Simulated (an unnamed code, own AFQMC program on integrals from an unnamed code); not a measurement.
# SiH₃+ (triplet): AFQMC on the coupled-cluster ladder at scale of all distances = 1.508, cc-pVDZ

Aim: compute SiH₃+ (triplet) with auxiliary-field quantum Monte Carlo on the same integrals as coupled cluster, and set the energies side by side.

The runs use the unnamed code, Gaussian basis, and an in-house AFQMC program on its integrals; all values are calculated; cc-pVDZ, frozen cores.

Plan: Full CI; PBE (unrestricted); r2SCAN (unrestricted); PBE0 (unrestricted); B3LYP (unrestricted); wB97M-V (unrestricted); B2PLYP (unrestricted); CCSD(T) on UHF; Full CI; Full CI (quintet); CCSDT(Q) on UHF; CCSDTQ on UHF; Phaseless AFQMC, CISD trial on UHF.

4 further runs of the same task are left out: 4 that didn't finish.

**1. The system**

The geometry derives from a PBE0/def2-TZVP stationary point (not a proven minimum). All distances are scaled together.

4 atoms, charge 1, spin multiplicity 3.

Atoms are counted from 1 here; the program's logs count them from 0.

No contacts short enough for the rule that draws bonds.

**2. Full CI**

Contents of in.yaml:

```yaml
crystal:
  periodic: [false, false, false]
  atoms:
    - {symbol: Si, position_ang: [0.000000, 0.102016, -0.118697]}
    - {symbol: H, position_ang: [0.000000, -1.848049, -1.241753]}
    - {symbol: H, position_ang: [0.662496, -0.497281, 2.274580]}
    - {symbol: H, position_ang: [-0.662496, -0.497281, 2.274580]}
basis:
  gaussian: {orbitals: cc-pVDZ}
total_charge: 1
magnetization: {spin_polarized: false, initial_magnetization: 2}
correlation: {method: fci, electrons: outside_noble_gas}
```

Command:

```sh
$ dft run in.yaml --threads 1 --pin off --events-out ev --progress --plain --max-ram 15360MiB --backend cuda --devices 0, --max-vram 18GiB
```

What it wrote:

```text
Functional definition: HF
  name "HF"
  cite "Fock, Z. Phys. 61, 126 (1930) doi:10.1007/BF01340294"
  parent pbe
  exchange = exact_x
  correlation = 0
600 factors; integrals over basis functions are off by at most 1.7e-7 eV
mean field evaluation 1: about -7893.4330 eV, gradient 6.1e0 eV
mean field evaluation 2: about -7893.4344 eV, gradient 6.1e0 eV
mean field evaluation 4: about -7894.5152 eV, gradient 1.5e0 eV
mean field evaluation 8: about -7894.5939 eV, gradient 6.9e-4 eV
mean field evaluation 16: about -7891.8765 eV, gradient 7.6e-2 eV
mean field evaluation 32: about -7893.7165 eV, gradient 1.0e-6 eV
mean field evaluation 64: about -7891.2471 eV, gradient 1.1e1 eV
mean field -7894.59394874 eV, -290.1209764683 hartree, gradient 1.4e-6 eV, S^2 2.000000; 11 other end points of the search recorded, 0 dependent functions left out
mean field evaluation 96: about -7894.7640 eV, gradient 9.5e-5 eV
mean field evaluation 128: about -7894.6345 eV, gradient 1.8e0 eV
mean field evaluation 160: about -7894.7809 eV, gradient 4.3e-2 eV
determinant -7894.59394874 eV, -290.1209764683 hartree, with singles and doubles -7897.67813309 eV, -290.2343181527 hartree
determinant -7893.71650224 eV, -290.0887309040 hartree, with singles and doubles -7896.89640015 eV, -290.2055899968 hartree
determinant -7891.87669113 eV, -290.0211190930 hartree, with singles and doubles -7894.62246547 eV, -290.1220244389 hartree
5 core orbitals not correlated: weight in the atoms' cores, before any rotation towards them, 1.000 or more for the frozen orbitals, at most 0.000 for the correlated occupied ones
reference -7894.59394874 eV, -290.1209764683 hartree; 4, 2 occupied and 24, 26 virtual orbitals, 600 factors
state -7897.75514246 eV, -290.2371481945 hartree
Total energy: -7897.75514246 eV, -290.2371481945 hartree
```

Run time: 12 s. Hardware: 1 × NVIDIA H100 80GB HBM3 with 1 thread of AMD EPYC 7R13 (Zen 3), shared host; peak host memory 1.6 GiB.

From the report: 5,365,800 determinants, symmetry A''.

**3. PBE (unrestricted)**

Edit in.yaml of step 2 so:

```diff
@@ -10,3 +10,4 @@
 total_charge: 1
-magnetization: {spin_polarized: false, initial_magnetization: 2}
-correlation: {method: fci, electrons: outside_noble_gas}
+magnetization: {spin_polarized: true, initial_magnetization: 2}
+hamiltonian: {xc: {name: PBE}}
+output: {orbitals: {seedname: orbitals}}
```

Command:

```sh
$ dft run in.yaml --threads 1 --pin off --events-out ev --progress --plain --max-ram 5120MiB --backend cpu
```

What it wrote:

```text
Functional definition: PBE
  name "PBE"
  cite "Perdew, Burke & Ernzerhof, Phys. Rev. Lett. 77, 3865 (1996) doi:10.1103/PhysRevLett.77.3865"
  parent pbe
  parameter kappa = 0.804
  parameter beta = 0.06672455060314922
  exchange = pbe_x(kappa = kappa, mu = beta*pi^2/3)
  correlation = pbe_c(beta = beta)
412 factors; their error is unknown
mean field evaluation 1: about -7905.8926 eV, gradient 6.1e0 eV
mean field evaluation 2: about -7905.5690 eV, gradient 7.4e0 eV
mean field evaluation 4: about -7906.4879 eV, gradient 5.9e-1 eV
mean field evaluation 8: about -7906.4937 eV, gradient 1.3e-2 eV
mean field evaluation 16: about -7906.4754 eV, gradient 4.8e-5 eV
mean field evaluation 32: about -7905.4228 eV, gradient 2.8e0 eV
mean field -7906.47543174 eV, -290.5576129148 hartree, gradient 5.4e-5 eV, S^2 2.011372; 5 other end points of the search recorded, 0 dependent functions left out
reference -7906.47546283 eV, -290.5576140576 hartree; 9, 7 occupied and 24, 26 virtual orbitals, 412 factors
Total energy: -7906.47546283 eV, -290.5576140576 hartree
```

Wall time 0.81 s (1 thread of AMD EPYC 7R13 (Zen 3), shared host); peak memory 1.6 GiB.

From the report: ⟨S²⟩ of the determinant 2.011 (pure triplet: 2.00).

**4. r2SCAN (unrestricted)**

Edit in.yaml of step 3 so:

```diff
@@ -11,3 +11,2 @@
 magnetization: {spin_polarized: true, initial_magnetization: 2}
-hamiltonian: {xc: {name: PBE}}
-output: {orbitals: {seedname: orbitals}}
+hamiltonian: {xc: {name: r2SCAN}}
```

Launched as before.

What it wrote:

```text
Functional definition: r2SCAN
  name "r2SCAN"
  cite "Furness, Kaplan, Ning, Perdew & Sun, J. Phys. Chem. Lett. 11, 8208 (2020) doi:10.1021/acs.jpclett.0c02405"
  cite "Furness, Kaplan, Ning, Perdew & Sun, J. Phys. Chem. Lett. 11, 9248 (2020) doi:10.1021/acs.jpclett.0c03077"
  parent r2scan
  parameter k0 = 0.174
  parameter k1 = 0.065
  parameter a1 = 4.9479
  exchange = r2scan_x(k0 = k0, k1 = k1, a1 = a1)
  correlation = r2scan_c
412 factors; their error is unknown
mean field evaluation 1: about -7909.0397 eV, gradient 5.6e0 eV
mean field evaluation 2: about -7909.1100 eV, gradient 5.5e0 eV
mean field evaluation 4: about -7909.6146 eV, gradient 5.1e-1 eV
mean field evaluation 8: about -7909.5991 eV, gradient 1.5e-1 eV
mean field evaluation 16: about -7909.5993 eV, gradient 4.0e-5 eV
mean field evaluation 32: about -7908.4316 eV, gradient 3.5e0 eV
mean field -7909.59934502 eV, -290.6724146106 hartree, gradient 4.6e-5 eV, S^2 2.021536; 4 other end points of the search recorded, 0 dependent functions left out
reference -7909.59935557 eV, -290.6724149983 hartree; 9, 7 occupied and 24, 26 virtual orbitals, 412 factors
Total energy: -7909.59935557 eV, -290.6724149983 hartree
```

Run time: 2.3 s. Hardware: 1 thread of AMD EPYC 7R13 (Zen 3), shared host; peak memory 1.6 GiB.

From the report: ⟨S²⟩ of the determinant 2.022 (pure triplet: 2.00).

**5. PBE0 (unrestricted)**

Edit in.yaml of step 4 so:

```diff
@@ -11,2 +11,3 @@
 magnetization: {spin_polarized: true, initial_magnetization: 2}
-hamiltonian: {xc: {name: r2SCAN}}
+hamiltonian: {xc: {name: PBE0}}
+output: {orbitals: {seedname: orbitals}}
```

The command is unchanged.

What it wrote:

```text
Functional definition: PBE0
  name "PBE0"
  cite "Adamo & Barone, J. Chem. Phys. 110, 6158 (1999) doi:10.1063/1.478522"
  cite "Perdew, Burke & Ernzerhof, Phys. Rev. Lett. 77, 3865 (1996) doi:10.1103/PhysRevLett.77.3865"
  parent pbe
  parameter a = 0.25
  parameter kappa = 0.804
  parameter beta = 0.06672455060314922
  exchange = (1 - a)*pbe_x(kappa = kappa, mu = beta*pi^2/3) + a*exact_x
  correlation = pbe_c(beta = beta)
316 factors; integrals over basis functions are off by at most 1.4e-3 eV
mean field evaluation 1: about -7906.4446 eV, gradient 5.2e0 eV
mean field evaluation 2: about -7906.8305 eV, gradient 3.1e0 eV
mean field evaluation 4: about -7907.0016 eV, gradient 3.1e-1 eV
mean field evaluation 8: about -7907.0034 eV, gradient 1.3e-2 eV
mean field evaluation 16: about -7907.0034 eV, gradient 8.5e-5 eV
mean field -7907.00340107 eV, -290.5770154301 hartree, gradient 2.1e-5 eV, S^2 2.016496; 1 other end points of the search recorded, 0 dependent functions left out
reference -7907.00342449 eV, -290.5770162905 hartree; 9, 7 occupied and 24, 26 virtual orbitals, 316 factors
Total energy: -7907.00342449 eV, -290.5770162905 hartree
```

It took 0.51 s on 1 thread of AMD EPYC 7R13 (Zen 3), shared host; peak memory 1.6 GiB.

From the report: ⟨S²⟩ of the determinant 2.016 (pure triplet: 2.00).

**6. B3LYP (unrestricted)**

Edit in.yaml of step 5 so:

```diff
@@ -11,3 +11,2 @@
 magnetization: {spin_polarized: true, initial_magnetization: 2}
-hamiltonian: {xc: {name: PBE0}}
-output: {orbitals: {seedname: orbitals}}
+hamiltonian: {xc: {name: B3LYP}}
```

The command is unchanged.

What it wrote, shortened:

```text
Functional definition: B3LYP
  name "B3LYP"
  cite "Stephens, Devlin, Chabalowski & Frisch, J. Phys. Chem. 98, 11623 (1994) doi:10.1021/j100096a001"
  cite "Becke, Phys. Rev. A 38, 3098 (1988) doi:10.1103/PhysRevA.38.3098"
  cite "Lee, Yang & Parr, Phys. Rev. B 37, 785 (1988) doi:10.1103/PhysRevB.37.785"
  cite "Vosko, Wilk & Nusair, Can. J. Phys. 58, 1200 (1980) doi:10.1139/p80-159"
[...]
316 factors; integrals over basis functions are off by at most 1.4e-3 eV
[...]
mean field -7911.20691744 eV, -290.7314918074 hartree, gradient 3.8e-5 eV, S^2 2.011570; 1 other end points of the search recorded, 0 dependent functions left out
reference -7911.20711691 eV, -290.7314991377 hartree; 9, 7 occupied and 24, 26 virtual orbitals, 316 factors
Total energy: -7911.20711691 eV, -290.7314991377 hartree
```

It took 0.48 s on 1 thread of AMD EPYC 7R13 (Zen 3), shared host; peak memory 1.6 GiB.

From the report: ⟨S²⟩ of the determinant 2.012 (pure triplet: 2.00).

**7. wB97M-V (unrestricted)**

Edit in.yaml of step 6 so:

```diff
@@ -11,2 +11,3 @@
 magnetization: {spin_polarized: true, initial_magnetization: 2}
-hamiltonian: {xc: {name: B3LYP}}
+hamiltonian: {xc: {name: wB97M-V}}
+output: {orbitals: {seedname: orbitals}}
```

Same command.

What it wrote, shortened:

```text
Functional definition: wB97M-V
  name "wB97M-V"
  cite "Mardirossian & Head-Gordon, J. Chem. Phys. 144, 214110 (2016) doi:10.1063/1.4952647"
  cite "Becke, J. Chem. Phys. 107, 8554 (1997) doi:10.1063/1.475007"
  cite "Vydrov & Van Voorhis, J. Chem. Phys. 133, 244103 (2010) doi:10.1063/1.3521275"
  # Of w^i u^j: cxij and so on, Table III.
[...]
  gx(w, u) = 1 - cx + cx01*u + cx10*w
  gss(w, u) = css00 + css04*u^4 + css10*w + css20*w^2 + css43*w^4*u^3
  gos(w, u) = cos00 + cos10*w + (cos20 + cos21*u)*w^2 + (cos60 + cos61*u)*w^6
[...]
      + integral(e_c_pw_mod_opposite_spin*gos(b97_w_opposite, b97_u_opposite)) + vv10(b, c)
316 factors; integrals over basis functions are off by at most 1.4e-3 eV
123 factors; integrals over basis functions are off by at most 2.2e-5 eV
[...]
mean field -7909.44087848 eV, -290.6665910725 hartree, gradient 3.5e-5 eV, S^2 2.009047; 2 other end points of the search recorded, 0 dependent functions left out
reference -7909.44091131 eV, -290.6665922790 hartree; 9, 7 occupied and 24, 26 virtual orbitals, 316 factors
Total energy: -7909.44091131 eV, -290.6665922790 hartree
```

It took 1.9 s on 1 thread of AMD EPYC 7R13 (Zen 3), shared host; peak memory 1.6 GiB.

From the report: ⟨S²⟩ of the determinant 2.009 (pure triplet: 2.00).

**8. B2PLYP (unrestricted)**

Edit in.yaml of step 7 so:

```diff
@@ -11,3 +11,3 @@
 magnetization: {spin_polarized: true, initial_magnetization: 2}
-hamiltonian: {xc: {name: wB97M-V}}
-output: {orbitals: {seedname: orbitals}}
+hamiltonian: {xc: {name: B2PLYP}}
+correlation: {electrons: outside_noble_gas}
```

The command is unchanged.

What it wrote, shortened:

```text
Functional definition: B2PLYP
  name "B2PLYP"
  cite "Grimme, J. Chem. Phys. 124, 034108 (2006) doi:10.1063/1.2148954"
  cite "Becke, Phys. Rev. A 38, 3098 (1988) doi:10.1103/PhysRevA.38.3098"
  cite "Lee, Yang & Parr, Phys. Rev. B 37, 785 (1988) doi:10.1103/PhysRevB.37.785"
[...]
316 factors; integrals over basis functions are off by at most 1.4e-3 eV
[...]
mean field -7906.12596158 eV, -290.5447701234 hartree, gradient 6.4e-6 eV, S^2 2.020744; 6 other end points of the search recorded, 0 dependent functions left out
5 core orbitals not correlated: weight in the atoms' cores, before any rotation towards them, 1.000 or more for the frozen orbitals, at most 0.000 for the correlated occupied ones
reference -7906.12608965 eV, -290.5447748300 hartree; 4, 2 occupied and 24, 26 virtual orbitals, 316 factors
second order -2.68884363 eV of doubles, -0.00000000 eV of singles
Total energy: -7906.85207743 eV, -290.5714543888 hartree
```

It took 0.84 s on 1 thread of AMD EPYC 7R13 (Zen 3), shared host; peak memory 1.6 GiB.

From the report: ⟨S²⟩ of the determinant 2.021 (pure triplet: 2.00).

**9. CCSD(T) on UHF**

Edit in.yaml of step 8 so:

```diff
@@ -11,3 +11,2 @@
 magnetization: {spin_polarized: true, initial_magnetization: 2}
-hamiltonian: {xc: {name: B2PLYP}}
-correlation: {electrons: outside_noble_gas}
+correlation: {method: ccsd_t, electrons: outside_noble_gas, hamiltonian_folder: ham}
```

Command:

```sh
$ dft run in.yaml --threads 1 --pin off --events-out ev --progress --plain --max-ram 15360MiB --backend cuda --devices 0, --max-vram 18GiB
```

What it wrote, shortened:

```text
Functional definition: HF
  name "HF"
  cite "Fock, Z. Phys. 61, 126 (1930) doi:10.1007/BF01340294"
  parent pbe
[...]
316 factors; integrals over basis functions are off by at most 1.4e-3 eV
[...]
mean field -7894.78017994 eV, -290.1278203385 hartree, gradient 3.5e-6 eV, S^2 2.165275; 15 other end points of the search recorded, 0 dependent functions left out
determinant -7894.78017994 eV, -290.1278203385 hartree, with singles and doubles -7897.67478275 eV, -290.2341950299 hartree
determinant -7893.97300960 eV, -290.0981573757 hartree, with singles and doubles -7896.88281100 eV, -290.2050906047 hartree
determinant -7893.87138948 eV, -290.0944229052 hartree, with singles and doubles -7896.89731388 eV, -290.2056235759 hartree
determinant -7893.28749884 eV, -290.0729653201 hartree, with singles and doubles -7896.17358242 eV, -290.1790269354 hartree
determinant -7891.98156893 eV, -290.0249732811 hartree, with singles and doubles -7893.95340048 eV, -290.0974367540 hartree
determinant -7894.76401111 eV, -290.1272261449 hartree, with singles and doubles -7897.67992327 eV, -290.2343839405 hartree
determinant -7894.78017994 eV, -290.1278203385 hartree, with singles and doubles -7897.67718439 eV, -290.2342832883 hartree
determinant -7894.76401111 eV, -290.1272261449 hartree, with singles and doubles -7897.68111452 eV, -290.2344277182 hartree
5 core orbitals not correlated: weight in the atoms' cores, before any rotation towards them, 1.000 or more for the frozen orbitals, at most 0.000 for the correlated occupied ones
reference -7894.76401111 eV, -290.1272261449 hartree; 4, 2 occupied and 24, 26 virtual orbitals, 316 factors
second order -1.97851647 eV of doubles, -0.00000000 eV of singles
cycle   1  -2.91710598 eV  change   -2.6e-6 eV  update   1.7e-6
perturbative correction -0.05075590 eV, -0.0018652451 hartree
Total energy: -7897.73187300 eV, -290.2362930576 hartree
```

Wall time 11 s (1 × NVIDIA H100 80GB HBM3 with 1 thread of AMD EPYC 7R13 (Zen 3), shared host); peak host memory 1.6 GiB.

From the report: ⟨S²⟩ of the determinant 2.044 (pure triplet: 2.00); correlation -2.9679 eV; T1 0.024; largest double amplitude 0.12.

This run also writes the integrals to the folder ham.

**10. Full CI**

Contents of in.yaml:

```yaml
hamiltonian:
  integrals:
    folder: ../ham
correlation: {method: fci}
```

Same command.

What it wrote:

```text
Functional definition: HF
  name "HF"
  cite "Fock, Z. Phys. 61, 126 (1930) doi:10.1007/BF01340294"
  parent pbe
  exchange = exact_x
  correlation = 0
reference -7894.76401111 eV, -290.1272261449 hartree; 4, 2 occupied and 24, 26 virtual orbitals, 316 factors
state -7897.75539908 eV, -290.2371576254 hartree
Total energy: -7897.75539908 eV, -290.2371576254 hartree
```

Run time: 8.5 s. Hardware: 1 × NVIDIA H100 80GB HBM3 with 1 thread of AMD EPYC 7R13 (Zen 3), shared host; peak host memory 1.6 GiB.

From the report: 3,871,260 determinants.

**11. Full CI (quintet)**

Contents of in.yaml:

```yaml
crystal:
  periodic: [false, false, false]
  atoms:
    - {symbol: Si, position_ang: [0.000000, 0.102016, -0.118697]}
    - {symbol: H, position_ang: [0.000000, -1.848049, -1.241753]}
    - {symbol: H, position_ang: [0.662496, -0.497281, 2.274580]}
    - {symbol: H, position_ang: [-0.662496, -0.497281, 2.274580]}
basis:
  gaussian: {orbitals: cc-pVDZ}
total_charge: 1
magnetization: {spin_polarized: false, initial_magnetization: 4}
correlation: {method: fci, electrons: outside_noble_gas}
```

The command is unchanged.

What it wrote, shortened:

```text
Functional definition: HF
  name "HF"
  cite "Fock, Z. Phys. 61, 126 (1930) doi:10.1007/BF01340294"
  parent pbe
[...]
602 factors; integrals over basis functions are off by at most 1.7e-7 eV
[...]
mean field -7891.34652455 eV, -290.0016358306 hartree, gradient 1.6e-8 eV, S^2 6.000000; 13 other end points of the search recorded, 0 dependent functions left out
[...]
determinant -7891.34500736 eV, -290.0015800748 hartree, with singles and doubles -7893.28900561 eV, -290.0730206926 hartree
determinant -7891.33307437 eV, -290.0011415456 hartree, with singles and doubles -7893.13261060 eV, -290.0672732820 hartree
determinant -7890.69304121 eV, -289.9776207606 hartree, with singles and doubles -7892.95369092 eV, -290.0606981051 hartree
determinant -7891.34500736 eV, -290.0015800748 hartree, with singles and doubles -7893.33255414 eV, -290.0746210717 hartree
determinant -7891.33307437 eV, -290.0011415456 hartree, with singles and doubles -7893.14195307 eV, -290.0676166117 hartree
determinant -7890.69304121 eV, -289.9776207606 hartree, with singles and doubles -7893.08171187 eV, -290.0654027883 hartree
5 core orbitals not correlated: weight in the atoms' cores, before any rotation towards them, 1.000 or more for the frozen orbitals, at most 0.000 for the correlated occupied ones
reference -7891.34500736 eV, -290.0015800748 hartree; 5, 1 occupied and 23, 27 virtual orbitals, 602 factors
state -7893.43799980 eV, -290.0784961282 hartree
Total energy: -7893.43799980 eV, -290.0784961282 hartree
```

Run time: 14 s. Hardware: 1 × NVIDIA H100 80GB HBM3 with 1 thread of AMD EPYC 7R13 (Zen 3), shared host; peak host memory 1.6 GiB.

From the report: 1,376,496 determinants, symmetry A''.

**12. CCSDT(Q) on UHF**

Edit in.yaml of step 11 so:

```diff
@@ -10,3 +10,3 @@
 total_charge: 1
-magnetization: {spin_polarized: false, initial_magnetization: 4}
-correlation: {method: fci, electrons: outside_noble_gas}
+magnetization: {spin_polarized: true, initial_magnetization: 2}
+correlation: {method: ccsdt_q, electrons: outside_noble_gas}
```

Same command.

What it wrote, shortened:

```text
Functional definition: HF
  name "HF"
  cite "Fock, Z. Phys. 61, 126 (1930) doi:10.1007/BF01340294"
  parent pbe
[...]
600 factors; integrals over basis functions are off by at most 1.7e-7 eV
[...]
mean field -7894.78020707 eV, -290.1278213357 hartree, gradient 3.7e-6 eV, S^2 2.165289; 19 other end points of the search recorded, 0 dependent functions left out
determinant -7894.78020707 eV, -290.1278213357 hartree, with singles and doubles -7897.67482397 eV, -290.2341965446 hartree
determinant -7893.97305098 eV, -290.0981588962 hartree, with singles and doubles -7896.88286470 eV, -290.2050925784 hartree
determinant -7893.87142701 eV, -290.0944242846 hartree, with singles and doubles -7896.89736214 eV, -290.2056253493 hartree
determinant -7893.28753913 eV, -290.0729668006 hartree, with singles and doubles -7896.17363101 eV, -290.1790287209 hartree
[...]
determinant -7894.76403407 eV, -290.1272269888 hartree, with singles and doubles -7897.67996560 eV, -290.2343854962 hartree
determinant -7894.78020707 eV, -290.1278213357 hartree, with singles and doubles -7897.67722553 eV, -290.2342848005 hartree
determinant -7894.76403407 eV, -290.1272269888 hartree, with singles and doubles -7897.68115671 eV, -290.2344292684 hartree
5 core orbitals not correlated: weight in the atoms' cores, before any rotation towards them, 1.000 or more for the frozen orbitals, at most 0.000 for the correlated occupied ones
reference -7894.76403407 eV, -290.1272269888 hartree; 4, 2 occupied and 24, 26 virtual orbitals, 600 factors
second order -1.97855397 eV of doubles, -0.00000000 eV of singles
cycle   1  -2.51928958 eV  change   -5.4e-1 eV  update   8.1e-2
[...]
cycle  21  -2.98894161 eV  change    1.6e-7 eV  update   4.3e-7
perturbative correction -0.00177789 eV, -0.0000653361 hartree
Total energy: -7897.75475356 eV, -290.2371339030 hartree
```

It took 5 s on 1 × NVIDIA H100 80GB HBM3 with 1 thread of AMD EPYC 7R13 (Zen 3), shared host; peak host memory 1.6 GiB.

From the report: ⟨S²⟩ of the determinant 2.044 (pure triplet: 2.00); correlation -2.9907 eV; T1 0.025; largest double amplitude 0.12.

[end of part 1 of 2]
